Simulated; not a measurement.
# CHOSi (doublet): PBE, BLYP, r2SCAN, B97M-V, PBE0, B3LYP, wB97M-V over vertical spin and charge gaps, def2-QZVPP

Aim: run CHOSi (doublet) with these functionals over vertical spin and charge gaps, and hold them against the top wave-function level at the same points.

Program: an electronic-structure code, Gaussian basis. Level of theory: def2-QZVPP, all electrons in the functionals. These are calculated values, not measurements.

Plan: PBE, BLYP, r2SCAN, B97M-V, PBE0, B3LYP, wB97M-V, at charge 0, doublet; charge 0, quartet; charge 1, singlet; charge 1, triplet.

2 further runs of the same task are left out: 2 set aside as unsound or not needed.

### 1 The geometry

The geometry is a PBE0/def2-TZVP stationary point (not a proven minimum).

4 atoms, charge 0, spin multiplicity 2.

Atoms are counted from 1 here; the program's logs count them from 0.

Bond lengths: C1–Si2 1.734 Å, C1–H4 1.091 Å, Si2–O3 1.512 Å. Angles: Si2–C1–H4 122.7°, C1–Si2–O3 156.4°.

No dispersion term is added; B97M-V, wB97M-V hold VV10 nonlocal correlation. B3LYP takes the VWN-RPA correlation.

The geometry shown and the zero of energy belong to the point charge 0, doublet. The yardstick, UCCSD(T), and other wave-function levels (R restricted, U unrestricted, valence and pair active spaces) come from earlier runs.

### 2 PBE, charge 0, doublet

The input, in.yaml:

```yaml
crystal:
  periodic: [false, false, false]
  atoms:
    - {symbol: C, position_ang: [0.000000, -0.252496, 1.704393]}
    - {symbol: Si, position_ang: [0.000000, 0.153083, 0.018811]}
    - {symbol: O, position_ang: [0.000000, -0.110768, -1.469523]}
    - {symbol: H, position_ang: [0.000000, 0.501477, 2.492415]}
basis:
  gaussian: {orbitals: "def2-QZVPP.json"}
magnetization: {spin_polarized: true, initial_magnetization: 1}
hamiltonian: {xc: {name: PBE}}
output: {orbitals: {seedname: orbitals}}
```

Launch:

```
$ dft run in.yaml --threads 1 --pin off --events-out ev --progress --plain --max-ram 2393MiB
```

Standard output, cut to the lines that bear on the results:

```text
Functional definition: PBE
  name "PBE"
  cite "Perdew, Burke & Ernzerhof, Phys. Rev. Lett. 77, 3865 (1996) doi:10.1103/PhysRevLett.77.3865"
  parent pbe
[...]
764 factors; their error is unknown
[...]
mean field -10968.83117833 eV, -403.0971108627 hartree, gradient 2.1e-5 eV, S^2 0.756884; 6 other end points of the search recorded, 0 dependent functions left out
reference -10968.83121698 eV, -403.0971122833 hartree; 15, 14 occupied and 199, 200 virtual orbitals, 764 factors
Total energy: -10968.83121698 eV, -403.0971122833 hartree
```

It took 14 s on 1 thread of Arm Neoverse V2, shared host; peak memory 0.38 GiB.

From the report: ⟨S²⟩ of the determinant 0.757 (pure doublet: 0.75).

### 3 PBE, charge 0, quartet

Changes to in.yaml since step 2:

```diff
@@ -9,3 +9,3 @@
   gaussian: {orbitals: "def2-QZVPP.json"}
-magnetization: {spin_polarized: true, initial_magnetization: 1}
+magnetization: {spin_polarized: true, initial_magnetization: 3}
 hamiltonian: {xc: {name: PBE}}
```

Same command.

Standard output, cut to the lines that bear on the results:

```text
Functional definition: PBE
  name "PBE"
  cite "Perdew, Burke & Ernzerhof, Phys. Rev. Lett. 77, 3865 (1996) doi:10.1103/PhysRevLett.77.3865"
  parent pbe
[...]
764 factors; their error is unknown
[...]
mean field -10966.69647751 eV, -403.0186620548 hartree, gradient 4.0e-6 eV, S^2 3.757826; 1 other end points of the search recorded, 0 dependent functions left out
reference -10966.69651854 eV, -403.0186635626 hartree; 16, 13 occupied and 198, 201 virtual orbitals, 764 factors
Total energy: -10966.69651854 eV, -403.0186635626 hartree
```

Wall time 8 s (1 thread of Arm Neoverse V2, shared host).

From the report: ⟨S²⟩ of the determinant 3.758 (pure quartet: 3.75).

From charge 0, doublet: +2.135 eV.

### 4 PBE, charge 1, singlet

Changes to in.yaml since step 3:

```diff
@@ -9,3 +9,4 @@
   gaussian: {orbitals: "def2-QZVPP.json"}
-magnetization: {spin_polarized: true, initial_magnetization: 3}
+total_charge: 1
+magnetization: {spin_polarized: true, initial_magnetization: 0}
 hamiltonian: {xc: {name: PBE}}
```

Same command.

Standard output, cut to the lines that bear on the results:

```text
Functional definition: PBE
  name "PBE"
  cite "Perdew, Burke & Ernzerhof, Phys. Rev. Lett. 77, 3865 (1996) doi:10.1103/PhysRevLett.77.3865"
  parent pbe
[...]
764 factors; their error is unknown
[...]
mean field -10958.69466379 eV, -402.7246008241 hartree, gradient 7.2e-6 eV, S^2 0.893430; 8 other end points of the search recorded, 0 dependent functions left out
reference -10958.69470174 eV, -402.7246022187 hartree; 14, 14 occupied and 200, 200 virtual orbitals, 764 factors
Total energy: -10958.69470174 eV, -402.7246022187 hartree
```

It took 50 s on 1 thread of Arm Neoverse V2, shared host; peak memory 0.46 GiB.

From the report: ⟨S²⟩ of the determinant 0.893 (pure singlet: 0.00). The determinant is far from a pure spin state, so its energy mixes those of several spin states (harmless only where they are near-degenerate, as at dissociation).

From charge 0, doublet: +10.137 eV.

### 5 PBE, charge 1, triplet

Changes to in.yaml since step 4:

```diff
@@ -10,3 +10,3 @@
 total_charge: 1
-magnetization: {spin_polarized: true, initial_magnetization: 0}
+magnetization: {spin_polarized: true, initial_magnetization: 2}
 hamiltonian: {xc: {name: PBE}}
```

Same command.

Standard output, cut to the lines that bear on the results:

```text
Functional definition: PBE
  name "PBE"
  cite "Perdew, Burke & Ernzerhof, Phys. Rev. Lett. 77, 3865 (1996) doi:10.1103/PhysRevLett.77.3865"
  parent pbe
[...]
764 factors; their error is unknown
[...]
mean field -10958.97319368 eV, -402.7348366088 hartree, gradient 1.6e-5 eV, S^2 2.013292; 0 other end points of the search recorded, 0 dependent functions left out
reference -10958.97323284 eV, -402.7348380482 hartree; 15, 13 occupied and 199, 201 virtual orbitals, 764 factors
Total energy: -10958.97323284 eV, -402.7348380482 hartree
```

Wall time 5.5 s (1 thread of Arm Neoverse V2, shared host).

From the report: ⟨S²⟩ of the determinant 2.013 (pure triplet: 2.00).

From charge 0, doublet: +9.858 eV.

### 6 BLYP, charge 0, doublet

Changes to in.yaml since step 5:

```diff
@@ -9,5 +9,3 @@
   gaussian: {orbitals: "def2-QZVPP.json"}
-total_charge: 1
-magnetization: {spin_polarized: true, initial_magnetization: 2}
-hamiltonian: {xc: {name: PBE}}
-output: {orbitals: {seedname: orbitals}}
+magnetization: {spin_polarized: true, initial_magnetization: 1}
+hamiltonian: {xc: {name: BLYP}}
```

Launched as before.

Standard output, cut to the lines that bear on the results:

```text
Functional definition: BLYP
  name "BLYP"
  cite "Becke, Phys. Rev. A 38, 3098 (1988) doi:10.1103/PhysRevA.38.3098"
  cite "Lee, Yang & Parr, Phys. Rev. B 37, 785 (1988) doi:10.1103/PhysRevB.37.785"
[...]
764 factors; their error is unknown
[...]
mean field -10976.01119463 eV, -403.3609715950 hartree, gradient 4.8e-5 eV, S^2 0.755806; 4 other end points of the search recorded, 0 dependent functions left out
reference -10976.01148683 eV, -403.3609823332 hartree; 15, 14 occupied and 199, 200 virtual orbitals, 764 factors
Total energy: -10976.01148683 eV, -403.3609823332 hartree
```

Wall time 13 s (1 thread of Arm Neoverse V2, shared host); peak memory 0.38 GiB.

From the report: ⟨S²⟩ of the determinant 0.756 (pure doublet: 0.75).

### 7 BLYP, charge 0, quartet

Changes to in.yaml since step 6:

```diff
@@ -9,3 +9,3 @@
   gaussian: {orbitals: "def2-QZVPP.json"}
-magnetization: {spin_polarized: true, initial_magnetization: 1}
+magnetization: {spin_polarized: true, initial_magnetization: 3}
 hamiltonian: {xc: {name: BLYP}}
```

Same command.

Standard output, cut to the lines that bear on the results:

```text
Functional definition: BLYP
  name "BLYP"
  cite "Becke, Phys. Rev. A 38, 3098 (1988) doi:10.1103/PhysRevA.38.3098"
  cite "Lee, Yang & Parr, Phys. Rev. B 37, 785 (1988) doi:10.1103/PhysRevB.37.785"
[...]
764 factors; their error is unknown
[...]
mean field -10973.78907404 eV, -403.2793101697 hartree, gradient 3.2e-5 eV, S^2 3.757006; 4 other end points of the search recorded, 0 dependent functions left out
reference -10973.78937081 eV, -403.2793210755 hartree; 16, 13 occupied and 198, 201 virtual orbitals, 764 factors
Total energy: -10973.78937081 eV, -403.2793210755 hartree
```

Run time: 14 s. Hardware: 1 thread of Arm Neoverse V2, shared host; peak memory 0.38 GiB.

From the report: ⟨S²⟩ of the determinant 3.757 (pure quartet: 3.75).

From charge 0, doublet: +2.222 eV.

### 8 BLYP, charge 1, singlet

Changes to in.yaml since step 7:

```diff
@@ -9,3 +9,4 @@
   gaussian: {orbitals: "def2-QZVPP.json"}
-magnetization: {spin_polarized: true, initial_magnetization: 3}
+total_charge: 1
+magnetization: {spin_polarized: true, initial_magnetization: 0}
 hamiltonian: {xc: {name: BLYP}}
```

Same command.

Standard output, cut to the lines that bear on the results:

```text
Functional definition: BLYP
  name "BLYP"
  cite "Becke, Phys. Rev. A 38, 3098 (1988) doi:10.1103/PhysRevA.38.3098"
  cite "Lee, Yang & Parr, Phys. Rev. B 37, 785 (1988) doi:10.1103/PhysRevB.37.785"
[...]
764 factors; their error is unknown
[...]
mean field -10966.02425634 eV, -402.9939583823 hartree, gradient 9.2e-6 eV, S^2 0.867305; 9 other end points of the search recorded, 0 dependent functions left out
reference -10966.02454115 eV, -402.9939688488 hartree; 14, 14 occupied and 200, 200 virtual orbitals, 764 factors
Total energy: -10966.02454115 eV, -402.9939688488 hartree
```

Wall time 56 s (1 thread of Arm Neoverse V2, shared host); peak memory 0.51 GiB.

From the report: ⟨S²⟩ of the determinant 0.867 (pure singlet: 0.00). The determinant is far from a pure spin state, so its energy mixes those of several spin states (harmless only where they are near-degenerate, as at dissociation).

From charge 0, doublet: +9.987 eV.

### 9 BLYP, charge 1, triplet

Changes to in.yaml since step 8:

```diff
@@ -10,3 +10,3 @@
 total_charge: 1
-magnetization: {spin_polarized: true, initial_magnetization: 0}
+magnetization: {spin_polarized: true, initial_magnetization: 2}
 hamiltonian: {xc: {name: BLYP}}
```

The command is unchanged.

Standard output, cut to the lines that bear on the results:

```text
Functional definition: BLYP
  name "BLYP"
  cite "Becke, Phys. Rev. A 38, 3098 (1988) doi:10.1103/PhysRevA.38.3098"
  cite "Lee, Yang & Parr, Phys. Rev. B 37, 785 (1988) doi:10.1103/PhysRevB.37.785"
[...]
764 factors; their error is unknown
[...]
mean field -10966.22044057 eV, -403.0011680197 hartree, gradient 1.2e-5 eV, S^2 2.013273; 4 other end points of the search recorded, 0 dependent functions left out
reference -10966.22072781 eV, -403.0011785757 hartree; 15, 13 occupied and 199, 201 virtual orbitals, 764 factors
Total energy: -10966.22072781 eV, -403.0011785757 hartree
```

Run time: 17 s. Hardware: 1 thread of Arm Neoverse V2, shared host; peak memory 0.38 GiB.

From the report: ⟨S²⟩ of the determinant 2.013 (pure triplet: 2.00).

From charge 0, doublet: +9.791 eV.

### 10 r2SCAN, charge 0, doublet

Changes to in.yaml since step 9:

```diff
@@ -9,4 +9,3 @@
   gaussian: {orbitals: "def2-QZVPP.json"}
-total_charge: 1
-magnetization: {spin_polarized: true, initial_magnetization: 2}
-hamiltonian: {xc: {name: BLYP}}
+magnetization: {spin_polarized: true, initial_magnetization: 1}
+hamiltonian: {xc: {name: r2SCAN}}
```

Launched as before.

Standard output, cut to the lines that bear on the results:

```text
Functional definition: r2SCAN
  name "r2SCAN"
  cite "Furness, Kaplan, Ning, Perdew & Sun, J. Phys. Chem. Lett. 11, 8208 (2020) doi:10.1021/acs.jpclett.0c02405"
  cite "Furness, Kaplan, Ning, Perdew & Sun, J. Phys. Chem. Lett. 11, 9248 (2020) doi:10.1021/acs.jpclett.0c03077"
  parent r2scan
[...]
764 factors; their error is unknown
[...]
mean field -10973.88240901 eV, -403.2827401666 hartree, gradient 3.5e-5 eV, S^2 0.762039; 6 other end points of the search recorded, 0 dependent functions left out
reference -10973.88242416 eV, -403.2827407232 hartree; 15, 14 occupied and 199, 200 virtual orbitals, 764 factors
Total energy: -10973.88242416 eV, -403.2827407232 hartree
```

It took 30 s on 1 thread of Arm Neoverse V2, shared host; peak memory 0.43 GiB.

From the report: ⟨S²⟩ of the determinant 0.762 (pure doublet: 0.75).

### 11 r2SCAN, charge 0, quartet

Changes to in.yaml since step 10:

```diff
@@ -9,3 +9,3 @@
   gaussian: {orbitals: "def2-QZVPP.json"}
-magnetization: {spin_polarized: true, initial_magnetization: 1}
+magnetization: {spin_polarized: true, initial_magnetization: 3}
 hamiltonian: {xc: {name: r2SCAN}}
```

The command is unchanged.

Standard output, cut to the lines that bear on the results:

```text
Functional definition: r2SCAN
  name "r2SCAN"
  cite "Furness, Kaplan, Ning, Perdew & Sun, J. Phys. Chem. Lett. 11, 8208 (2020) doi:10.1021/acs.jpclett.0c02405"
  cite "Furness, Kaplan, Ning, Perdew & Sun, J. Phys. Chem. Lett. 11, 9248 (2020) doi:10.1021/acs.jpclett.0c03077"
  parent r2scan
[...]
764 factors; their error is unknown
[...]
mean field -10971.94981301 eV, -403.2117185734 hartree, gradient 7.7e-5 eV, S^2 3.765115; 0 other end points of the search recorded, 0 dependent functions left out
reference -10971.94982892 eV, -403.2117191580 hartree; 16, 13 occupied and 198, 201 virtual orbitals, 764 factors
Total energy: -10971.94982892 eV, -403.2117191580 hartree
```

It took 11 s on 1 thread of Arm Neoverse V2, shared host; peak memory 0.27 GiB.

From the report: ⟨S²⟩ of the determinant 3.765 (pure quartet: 3.75).

From charge 0, doublet: +1.933 eV.

### 12 r2SCAN, charge 1, singlet

Changes to in.yaml since step 11:

```diff
@@ -9,3 +9,4 @@
   gaussian: {orbitals: "def2-QZVPP.json"}
-magnetization: {spin_polarized: true, initial_magnetization: 3}
+total_charge: 1
+magnetization: {spin_polarized: true, initial_magnetization: 0}
 hamiltonian: {xc: {name: r2SCAN}}
```

The command is unchanged.

Standard output, cut to the lines that bear on the results:

```text
Functional definition: r2SCAN
  name "r2SCAN"
  cite "Furness, Kaplan, Ning, Perdew & Sun, J. Phys. Chem. Lett. 11, 8208 (2020) doi:10.1021/acs.jpclett.0c02405"
  cite "Furness, Kaplan, Ning, Perdew & Sun, J. Phys. Chem. Lett. 11, 9248 (2020) doi:10.1021/acs.jpclett.0c03077"
  parent r2scan
[...]
764 factors; their error is unknown
[...]
mean field -10963.80543761 eV, -402.9124182979 hartree, gradient 9.8e-6 eV, S^2 0.943860; 9 other end points of the search recorded, 0 dependent functions left out
reference -10963.80545060 eV, -402.9124187751 hartree; 14, 14 occupied and 200, 200 virtual orbitals, 764 factors
Total energy: -10963.80545060 eV, -402.9124187751 hartree
```

It took 1.9 min on 1 thread of Arm Neoverse V2, shared host; peak memory 0.56 GiB.

From the report: ⟨S²⟩ of the determinant 0.944 (pure singlet: 0.00). The determinant is far from a pure spin state, so its energy mixes those of several spin states (harmless only where they are near-degenerate, as at dissociation).

From charge 0, doublet: +10.077 eV.

### 13 r2SCAN, charge 1, triplet

Changes to in.yaml since step 12:

```diff
@@ -10,3 +10,3 @@
 total_charge: 1
-magnetization: {spin_polarized: true, initial_magnetization: 0}
+magnetization: {spin_polarized: true, initial_magnetization: 2}
 hamiltonian: {xc: {name: r2SCAN}}
```

Launched as before.

Standard output, cut to the lines that bear on the results:

```text
Functional definition: r2SCAN
  name "r2SCAN"
  cite "Furness, Kaplan, Ning, Perdew & Sun, J. Phys. Chem. Lett. 11, 8208 (2020) doi:10.1021/acs.jpclett.0c02405"
  cite "Furness, Kaplan, Ning, Perdew & Sun, J. Phys. Chem. Lett. 11, 9248 (2020) doi:10.1021/acs.jpclett.0c03077"
  parent r2scan
[...]
764 factors; their error is unknown
[...]
mean field -10964.11038876 eV, -402.9236250460 hartree, gradient 3.7e-5 eV, S^2 2.030832; 0 other end points of the search recorded, 0 dependent functions left out
reference -10964.11040187 eV, -402.9236255277 hartree; 15, 13 occupied and 199, 201 virtual orbitals, 764 factors
Total energy: -10964.11040187 eV, -402.9236255277 hartree
```

Run time: 13 s. Hardware: 1 thread of Arm Neoverse V2, shared host; peak memory 0.4 GiB.

From the report: ⟨S²⟩ of the determinant 2.031 (pure triplet: 2.00).

From charge 0, doublet: +9.772 eV.

### 14 B97M-V, charge 0, doublet

Changes to in.yaml since step 13:

```diff
@@ -9,4 +9,3 @@
   gaussian: {orbitals: "def2-QZVPP.json"}
-total_charge: 1
-magnetization: {spin_polarized: true, initial_magnetization: 2}
-hamiltonian: {xc: {name: r2SCAN}}
+magnetization: {spin_polarized: true, initial_magnetization: 1}
+hamiltonian: {xc: {name: B97M-V}}
```

Same command.

Standard output, cut to the lines that bear on the results:

```text
Functional definition: B97M-V
  name "B97M-V"
  cite "Mardirossian & Head-Gordon, J. Chem. Phys. 142, 074111 (2015) doi:10.1063/1.4907719"
  cite "Becke, J. Chem. Phys. 107, 8554 (1997) doi:10.1063/1.475007"
  cite "Vydrov & Van Voorhis, J. Chem. Phys. 133, 244103 (2010) doi:10.1063/1.3521275"
  # Of w^i u^j: cxij and so on, Table III.
[...]
  gx(w, u) = cx00 + cx01*u + cx02*u^2 + (cx10 + cx11*u)*w
[...]
  gos(w, u) = cos00 + cos01*u + cos03*u^3 + cos10*w + cos32*w^3*u^2
[...]
      + integral(e_c_pw_mod_opposite_spin*gos(b97_w_opposite, b97_u_opposite)) + vv10(b, c)
764 factors; their error is unknown
[...]
mean field -10973.52658619 eV, -403.2696639191 hartree, gradient 3.0e-5 eV, S^2 0.758474; 4 other end points of the search recorded, 0 dependent functions left out
reference -10973.52664253 eV, -403.2696659894 hartree; 15, 14 occupied and 199, 200 virtual orbitals, 764 factors
Total energy: -10973.52664253 eV, -403.2696659894 hartree
```

Wall time 45 s (1 thread of Arm Neoverse V2, shared host); peak memory 0.49 GiB.

From the report: ⟨S²⟩ of the determinant 0.758 (pure doublet: 0.75).

### 15 B97M-V, charge 0, quartet

Changes to in.yaml since step 14:

```diff
@@ -9,3 +9,3 @@
   gaussian: {orbitals: "def2-QZVPP.json"}
-magnetization: {spin_polarized: true, initial_magnetization: 1}
+magnetization: {spin_polarized: true, initial_magnetization: 3}
 hamiltonian: {xc: {name: B97M-V}}
```

The command is unchanged.

Standard output, cut to the lines that bear on the results:

```text
Functional definition: B97M-V
  name "B97M-V"
  cite "Mardirossian & Head-Gordon, J. Chem. Phys. 142, 074111 (2015) doi:10.1063/1.4907719"
  cite "Becke, J. Chem. Phys. 107, 8554 (1997) doi:10.1063/1.475007"
  cite "Vydrov & Van Voorhis, J. Chem. Phys. 133, 244103 (2010) doi:10.1063/1.3521275"
  # Of w^i u^j: cxij and so on, Table III.
[...]
  gx(w, u) = cx00 + cx01*u + cx02*u^2 + (cx10 + cx11*u)*w
[...]
  gos(w, u) = cos00 + cos01*u + cos03*u^3 + cos10*w + cos32*w^3*u^2
[...]
      + integral(e_c_pw_mod_opposite_spin*gos(b97_w_opposite, b97_u_opposite)) + vv10(b, c)
764 factors; their error is unknown
[...]
mean field -10971.37634117 eV, -403.1906438719 hartree, gradient 4.3e-5 eV, S^2 3.762845; 0 other end points of the search recorded, 0 dependent functions left out
reference -10971.37639909 eV, -403.1906460007 hartree; 16, 13 occupied and 198, 201 virtual orbitals, 764 factors
Total energy: -10971.37639909 eV, -403.1906460007 hartree
```

Wall time 18 s (1 thread of Arm Neoverse V2, shared host); peak memory 0.33 GiB.

From the report: ⟨S²⟩ of the determinant 3.763 (pure quartet: 3.75).

From charge 0, doublet: +2.150 eV.

### 16 B97M-V, charge 1, singlet

Changes to in.yaml since step 15:

```diff
@@ -9,3 +9,4 @@
   gaussian: {orbitals: "def2-QZVPP.json"}
-magnetization: {spin_polarized: true, initial_magnetization: 3}
+total_charge: 1
+magnetization: {spin_polarized: true, initial_magnetization: 0}
 hamiltonian: {xc: {name: B97M-V}}
```

The command is unchanged.

Standard output, cut to the lines that bear on the results:

```text
Functional definition: B97M-V
  name "B97M-V"
  cite "Mardirossian & Head-Gordon, J. Chem. Phys. 142, 074111 (2015) doi:10.1063/1.4907719"
  cite "Becke, J. Chem. Phys. 107, 8554 (1997) doi:10.1063/1.475007"
  cite "Vydrov & Van Voorhis, J. Chem. Phys. 133, 244103 (2010) doi:10.1063/1.3521275"
  # Of w^i u^j: cxij and so on, Table III.
[...]
  gx(w, u) = cx00 + cx01*u + cx02*u^2 + (cx10 + cx11*u)*w
[...]
  gos(w, u) = cos00 + cos01*u + cos03*u^3 + cos10*w + cos32*w^3*u^2
[...]
      + integral(e_c_pw_mod_opposite_spin*gos(b97_w_opposite, b97_u_opposite)) + vv10(b, c)
764 factors; their error is unknown
[...]
mean field -10963.32762745 eV, -402.8948590983 hartree, gradient 1.0e-5 eV, S^2 0.847304; 11 other end points of the search recorded, 0 dependent functions left out
reference -10963.32768247 eV, -402.8948611205 hartree; 14, 14 occupied and 200, 200 virtual orbitals, 764 factors
Total energy: -10963.32768247 eV, -402.8948611205 hartree
```

Wall time 3.1 min (1 thread of Arm Neoverse V2, shared host); peak memory 0.64 GiB.

From the report: ⟨S²⟩ of the determinant 0.847 (pure singlet: 0.00). The determinant is far from a pure spin state, so its energy mixes those of several spin states (harmless only where they are near-degenerate, as at dissociation).

From charge 0, doublet: +10.199 eV.

### 17 B97M-V, charge 1, triplet

Changes to in.yaml since step 16:

```diff
@@ -10,3 +10,3 @@
 total_charge: 1
-magnetization: {spin_polarized: true, initial_magnetization: 0}
+magnetization: {spin_polarized: true, initial_magnetization: 2}
 hamiltonian: {xc: {name: B97M-V}}
```

The command is unchanged.

Standard output, cut to the lines that bear on the results:

```text
Functional definition: B97M-V
  name "B97M-V"
  cite "Mardirossian & Head-Gordon, J. Chem. Phys. 142, 074111 (2015) doi:10.1063/1.4907719"
  cite "Becke, J. Chem. Phys. 107, 8554 (1997) doi:10.1063/1.475007"
  cite "Vydrov & Van Voorhis, J. Chem. Phys. 133, 244103 (2010) doi:10.1063/1.3521275"
  # Of w^i u^j: cxij and so on, Table III.
[...]
  gx(w, u) = cx00 + cx01*u + cx02*u^2 + (cx10 + cx11*u)*w
[...]
  gos(w, u) = cos00 + cos01*u + cos03*u^3 + cos10*w + cos32*w^3*u^2
[...]
      + integral(e_c_pw_mod_opposite_spin*gos(b97_w_opposite, b97_u_opposite)) + vv10(b, c)
764 factors; their error is unknown
[...]
mean field -10963.65693901 eV, -402.9069610751 hartree, gradient 2.6e-5 eV, S^2 2.021237; 0 other end points of the search recorded, 0 dependent functions left out
reference -10963.65699485 eV, -402.9069631270 hartree; 15, 13 occupied and 199, 201 virtual orbitals, 764 factors
Total energy: -10963.65699485 eV, -402.9069631270 hartree
```

Wall time 20 s (1 thread of Arm Neoverse V2, shared host); peak memory 0.33 GiB.

From the report: ⟨S²⟩ of the determinant 2.021 (pure triplet: 2.00).

From charge 0, doublet: +9.870 eV.

(Continued in part 2 of 2.)
